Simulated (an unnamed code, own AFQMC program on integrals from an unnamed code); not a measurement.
# BCN (triplet): quantum Monte Carlo beside coupled cluster at angle B1–C2–N3 = 180.0°, cc-pVDZ, part 2 of 2

unnamed code, Gaussian basis, and an in-house AFQMC program on its integrals; all values are calculated; cc-pVDZ, frozen cores. Earlier steps stand in the parts before.

## (9) CCSDT(Q) on UHF

in.yaml reads:

```yaml
crystal:
  periodic: [false, false, false]
  atoms:
    - {symbol: B, position_ang: [0.000000, 0.000000, 1.356800]}
    - {symbol: C, position_ang: [0.000000, 0.000000, -0.094000]}
    - {symbol: N, position_ang: [0.000000, 0.000000, -1.262800]}
basis:
  gaussian: {orbitals: cc-pVDZ}
magnetization: {spin_polarized: true, initial_magnetization: 2}
correlation: {method: ccsdt_q, electrons: outside_noble_gas}
```

Command:

```sh
$ dft run in.yaml --threads 1 --pin off --events-out ev --progress --plain --max-ram 1382MiB
```

Log:

```text
Functional definition: HF
  name "HF"
  cite "Fock, Z. Phys. 61, 126 (1930) doi:10.1007/BF01340294"
  parent pbe
  exchange = exact_x
  correlation = 0
746 factors; integrals over basis functions are off by at most 1.7e-7 eV
mean field evaluation 1: about -3175.6179 eV, gradient 2.1e1 eV
mean field evaluation 2: about -3175.6215 eV, gradient 2.1e1 eV
mean field evaluation 4: about -3179.6981 eV, gradient 4.8e0 eV
mean field evaluation 8: about -3180.2976 eV, gradient 2.3e-1 eV
mean field evaluation 16: about -3180.3148 eV, gradient 3.3e-2 eV
mean field evaluation 32: about -3179.6942 eV, gradient 4.8e0 eV
mean field evaluation 64: about -3180.3149 eV, gradient 2.4e-2 eV
mean field evaluation 96: about -3176.9625 eV, gradient 1.6e0 eV
mean field evaluation 128: about -3176.4334 eV, gradient 7.8e-1 eV
mean field evaluation 160: about -3180.3149 eV, gradient 2.4e-2 eV
mean field evaluation 192: about -3176.4453 eV, gradient 6.0e-2 eV
mean field evaluation 224: about -3175.5954 eV, gradient 2.8e0 eV
mean field evaluation 256: about -3175.8134 eV, gradient 7.6e-2 eV
mean field evaluation 288: about -3176.4440 eV, gradient 8.2e-2 eV
mean field evaluation 320: about -3175.7685 eV, gradient 1.3e-2 eV
mean field evaluation 352: about -3175.7403 eV, gradient 3.2e0 eV
mean field evaluation 384: about -3175.8127 eV, gradient 1.2e-1 eV
mean field evaluation 416: about -3174.7275 eV, gradient 6.1e-2 eV
mean field evaluation 448: about -3174.6298 eV, gradient 7.2e-2 eV
mean field -3180.31492830 eV, -116.8744179200 hartree, gradient 5.9e-6 eV, S^2 2.162605; 9 other end points of the search recorded, 0 dependent functions left out
determinant -3180.31492830 eV, -116.8744179200 hartree, with singles and doubles -3188.85270349 eV, -117.1881753714 hartree
determinant -3176.44504967 eV, -116.7322025034 hartree, with singles and doubles -3184.70488983 eV, -117.0357460309 hartree
3 core orbitals not correlated: weight in the atoms' cores, before any rotation towards them, 1.000 or more for the frozen orbitals, at most 0.000 for the correlated occupied ones
reference -3180.31492830 eV, -116.8744179200 hartree; 7, 5 occupied and 32, 34 virtual orbitals, 746 factors
second order -7.81842093 eV of doubles, -0.00000000 eV of singles
cycle   1  -7.92396108 eV  change   -1.1e-1 eV  update   1.2e-1
cycle   2  -8.50889098 eV  change   -5.8e-1 eV  update   5.9e-2
cycle   3  -8.96587697 eV  change   -4.6e-1 eV  update   4.2e-2
cycle   4  -8.97118475 eV  change   -5.3e-3 eV  update   2.0e-2
cycle   5  -8.93978157 eV  change    3.1e-2 eV  update   1.4e-2
cycle   6  -8.95408204 eV  change   -1.4e-2 eV  update   4.7e-3
cycle   7  -8.96233675 eV  change   -8.3e-3 eV  update   2.8e-3
cycle   8  -8.95898644 eV  change    3.4e-3 eV  update   1.3e-3
cycle   9  -8.95801124 eV  change    9.8e-4 eV  update   6.7e-4
cycle  10  -8.95898245 eV  change   -9.7e-4 eV  update   3.0e-4
cycle  11  -8.95871585 eV  change    2.7e-4 eV  update   1.8e-4
cycle  12  -8.95890661 eV  change   -1.9e-4 eV  update   1.1e-4
cycle  13  -8.95890737 eV  change   -7.5e-7 eV  update   6.2e-5
cycle  14  -8.95887851 eV  change    2.9e-5 eV  update   3.4e-5
cycle  15  -8.95887016 eV  change    8.4e-6 eV  update   2.1e-5
cycle  16  -8.95890449 eV  change   -3.4e-5 eV  update   1.1e-5
cycle  17  -8.95892128 eV  change   -1.7e-5 eV  update   7.7e-6
cycle  18  -8.95892561 eV  change   -4.3e-6 eV  update   4.6e-6
cycle  19  -8.95892889 eV  change   -3.3e-6 eV  update   2.9e-6
cycle  20  -8.95892900 eV  change   -1.1e-7 eV  update   1.7e-6
cycle  21  -8.95892675 eV  change    2.3e-6 eV  update   1.0e-6
cycle  22  -8.95892677 eV  change   -2.3e-8 eV  update   5.7e-7
perturbative correction -0.04975845 eV, -0.0018285892 hartree
Total energy: -3189.32361351 eV, -117.2054809954 hartree
```

Wall time 13 s (1 thread of AMD EPYC 9R45 (Zen 5), shared host); peak memory 0.44 GiB.

From the report: ⟨S²⟩ of the determinant 2.163 (pure triplet: 2.00); correlation -9.0087 eV; T1 0.048; largest double amplitude 0.08.

## (10) Phaseless AFQMC, CISD trial on UHF

It reads the integrals that the CCSD(T) run on this determinant wrote.

Command:

```sh
$ afqmc ham --method phaseless --trial cisd --walkers 60 --populations 1 --least-time 40 --time-step 0.005 --steps-per-block 50 --equilibration-blocks 28 --max-blocks 300 --target-error 0.00042 --factor-cut 1e-05 --start spin_pure --seed 8371 --release-times 0.24,0.51,0.99,1.62,2.4 --release-step 0.03 --release-every 4 --taylor-order 6
```

Log:

```text
orbitals 39  electrons 7 5  factors 297 of 404
reference energy -116.87441679 Eh
CCSD correlation -0.31381239 Eh in 15 cycles, weight of the determinant in the CISD state 0.8316
energy of the start -117.175296 Eh
 block  time / (1/Eh)  mean weight  energy / Eh
     1     0.250  0.9997  -117.181157
     2     0.500  0.9977  -117.193990
     3     0.750  1.0030  -117.194019
     4     1.000  1.0011  -117.200334
     5     1.250  1.0001  -117.210640
     6     1.500  0.9980  -117.206385
     7     1.750  0.9985  -117.206373
     8     2.000  0.9976  -117.204749
     9     2.250  0.9992  -117.206097
    10     2.500  0.9998  -117.193444
    17     4.250  0.9989  -117.199358
    25     6.250  0.9992  -117.195062
    33     8.250  0.9979  -117.215288
    41    10.250  0.9977  -117.213072
    49    12.250  1.0021  -117.195513
    57    14.250  1.0012  -117.195938
    65    16.250  1.0036  -117.196916
    73    18.250  1.0017  -117.194157
    81    20.250  1.0005  -117.194297
    89    22.250  0.9998  -117.208506
    97    24.250  1.0036  -117.191126
   105    26.250  1.0009  -117.201345
   113    28.250  0.9972  -117.200547
   121    30.250  1.0016  -117.199890
   129    32.250  0.9987  -117.201170
   137    34.250  1.0024  -117.207480
   145    36.250  1.0002  -117.191876
   153    38.250  1.0019  -117.202208
   161    40.250  1.0021  -117.238537
   169    42.250  0.9985  -117.198244
   177    44.250  0.9991  -117.220680
   185    46.250  1.0034  -117.208303
   193    48.250  0.9998  -117.197882
   201    50.250  1.0025  -117.204438
   209    52.250  1.0016  -117.200773
   217    54.250  0.9959  -117.222742
   225    56.250  1.0009  -117.208914
   233    58.250  0.9994  -117.204885
   241    60.250  0.9988  -117.201111
   249    62.250  1.0000  -117.221233
   257    64.250  1.0015  -117.199993
   265    66.250  1.0013  -117.212493
   273    68.250  0.9840  -117.193782
   281    70.250  1.0009  -117.191432
   289    72.250  0.9960  -117.200628
   297    74.250  0.9967  -117.215756
   305    76.250  0.9984  -117.199336
   313    78.250  1.0010  -117.201659
   321    80.250  0.9985  -117.194427
blocks merged  error / Eh  count
     1  0.000514  300
     2  0.000622  150
     4  0.000707  75
     8  0.000768  37
    16  0.000915  18
    32  0.000922  9
released: time / (1/Eh)  energy / Eh  error  mean overlap
  0.24  -117.203883  0.000926  1.0019
  0.51  -117.205410  0.000872  0.9906
  0.99  -117.205818  0.001091  0.9778
  1.62  -117.206529  0.001684  0.9675
  2.40  -117.203266  0.001481  0.9673
energy -117.203944 +/- 0.000915 Eh
```

Energy -3189.2818 ± 0.0249 eV. Caveats: constraint bias not in the error; error above the target.

## (11) Phaseless AFQMC, single-determinant trial on UHF

It reads the integrals that the CCSD(T) run on this determinant wrote.

Command:

```sh
$ afqmc ham --method phaseless --trial hf --walkers 120 --populations 1 --least-time 40 --time-step 0.005 --steps-per-block 20 --equilibration-blocks 112 --max-blocks 600 --target-error 0.00126 --factor-cut 1e-05 --start spin_pure --seed 1268 --taylor-order 6
```

Log:

```text
orbitals 39  electrons 7 5  factors 297 of 404
reference energy -116.87441679 Eh
CCSD correlation -0.31381239 Eh in 15 cycles, weight of the determinant in the CISD state 0.8316
energy of the start -116.880365 Eh
 block  time / (1/Eh)  mean weight  energy / Eh
     1     0.100  1.0022  -116.966504
     2     0.200  1.0034  -117.009914
     3     0.300  1.0033  -117.065694
     4     0.400  1.0017  -117.084212
     5     0.500  0.9997  -117.091843
     6     0.600  1.0015  -117.111839
     7     0.700  1.0006  -117.120843
     8     0.800  1.0010  -117.099819
     9     0.900  1.0002  -117.121060
    10     1.000  1.0015  -117.146857
    18     1.800  0.9997  -117.173820
    35     3.500  1.0010  -117.182471
    52     5.200  1.0003  -117.182845
    69     6.900  0.9988  -117.227349
    86     8.600  1.0004  -117.187038
   103    10.300  1.0001  -117.264718
   120    12.000  1.0008  -117.232328
   137    13.700  1.0001  -117.171822
   154    15.400  0.9992  -117.204047
   171    17.100  1.0014  -117.221081
   188    18.800  1.0003  -117.182447
   205    20.500  1.0021  -117.206921
   222    22.200  0.9995  -117.197142
   239    23.900  1.0005  -117.178320
   256    25.600  0.9984  -117.172770
   273    27.300  1.0003  -117.223634
   290    29.000  1.0020  -117.198991
   307    30.700  0.9984  -117.229515
   324    32.400  1.0004  -117.186703
   341    34.100  0.9998  -117.168968
   358    35.800  0.9994  -117.198825
   375    37.500  1.0004  -117.243768
   392    39.200  1.0010  -117.247306
   409    40.900  0.9982  -117.198702
   426    42.600  1.0019  -117.200727
   443    44.300  1.0001  -117.159277
   460    46.000  1.0012  -117.161401
   477    47.700  0.9981  -117.187323
   494    49.400  1.0017  -117.192271
   511    51.100  1.0012  -117.173376
   528    52.800  0.9999  -117.251922
   545    54.500  0.9990  -117.183949
   562    56.200  0.9971  -117.157819
   579    57.900  0.9995  -117.199848
   596    59.600  1.0017  -117.236087
   613    61.300  0.9988  -117.204110
   630    63.000  0.9986  -117.179705
   647    64.700  1.0002  -117.158373
   664    66.400  0.9997  -117.180682
   681    68.100  1.0020  -117.233249
   698    69.800  1.0037  -117.358807
blocks merged  error / Eh  count
     1  0.001527  600
     2  0.002041  300
     4  0.002655  150
     8  0.003363  75
    16  0.004151  37
    32  0.005177  18
    64  0.005244  9
energy -117.205395 +/- 0.005177 Eh
```

Hardware: 1 thread of AMD EPYC 9R45 (Zen 5), shared host.

Energy -3189.3213 ± 0.1409 eV. The run doesn't count as converged. Caveats: constraint bias not in the error; error above the target.

## (12) Free-projection AFQMC, CISD trial on UHF

It reads the integrals that the CCSD(T) run on this determinant wrote.

Command:

```sh
$ afqmc ham --method free --trial cisd --walkers 60 --time-step 0.03 --max-blocks 80 --target-error 0.00042 --factor-cut 1e-05 --seed 5228 --times 0,0.21,0.42,0.81,1.2,1.8,2.4,3 --taylor-order 8
```

Log:

```text
orbitals 39  electrons 7 5  factors 297 of 404
reference energy -116.87441679 Eh
CCSD correlation -0.31381239 Eh in 15 cycles, weight of the determinant in the CISD state 0.8316
repeat  energy at the last time / Eh  error
    10  -117.211133  0.003820
    20  -117.209505  0.002436
    30  -117.206677  0.002084
    40  -117.205638  0.001709
    50  -117.205637  0.001553
    60  -117.206170  0.001385
    70  -117.207564  0.001424
    80  -117.206350  0.001334
time / (1/Eh)  energy / Eh  error  mean overlap
  0.00  -117.187621  0.000391  1.2003
  0.21  -117.196076  0.000465  1.2073
  0.42  -117.199659  0.000478  1.2063
  0.81  -117.202494  0.000548  1.2178
  1.20  -117.203437  0.000599  1.2338
  1.80  -117.205383  0.000918  1.2189
  2.40  -117.206467  0.001112  1.2002
  3.00  -117.206350  0.001334  1.1688
energy -117.206350 +/- 0.001334 Eh
```

Hardware: 1 thread of AMD EPYC 9R45 (Zen 5), shared host.

Energy -3189.3473 ± 0.0363 eV. The run doesn't count as converged. Caveats: remainder of the start not in the error; start is not spin pure; error above the target.

## (13) All levels side by side

On the UHF determinant, counted from CCSDT(Q) (a yardstick, not exact):

| level | energy (eV) | from CCSDT(Q) (meV) | statistical error (meV) |
| --- | --- | --- | --- |
| HF | -3180.3149 | +9008.7 |  |
| MP2 | -3188.1333 | +1190.3 |  |
| CCSD | -3188.8542 | +469.4 |  |
| CCSD(T) | -3189.2424 | +81.2 |  |
| CCSDT(Q) | -3189.3236 | 0.0 |  |
| Phaseless AFQMC, CISD trial, step 0.005, 60 walkers | -3189.2818 | +41.8 | 24.9 |

The functionals' totals stand on their own zeros and serve differences with other points: PBE -3193.960 eV; r2SCAN -3196.367 eV; PBE0 -3194.074 eV; B3LYP -3198.065 eV; wB97M-V -3196.898 eV; B2PLYP -3194.916 eV.

## (14) Summary of results

This closing draws on all 2 parts.

| quantity | value |
| --- | --- |
| CCSD(T) on UHF from CCSDT(Q) | +81.2 meV |
| Phaseless AFQMC, CISD trial on UHF from CCSDT(Q) | +41.8 ± 24.9 meV |

In words: On UHF the phaseless walk with the CISD trial lies +41.8 meV from CCSDT(Q), within three error bars. Error bars are statistical and leave out the constraint, the time step and what remains of the start.
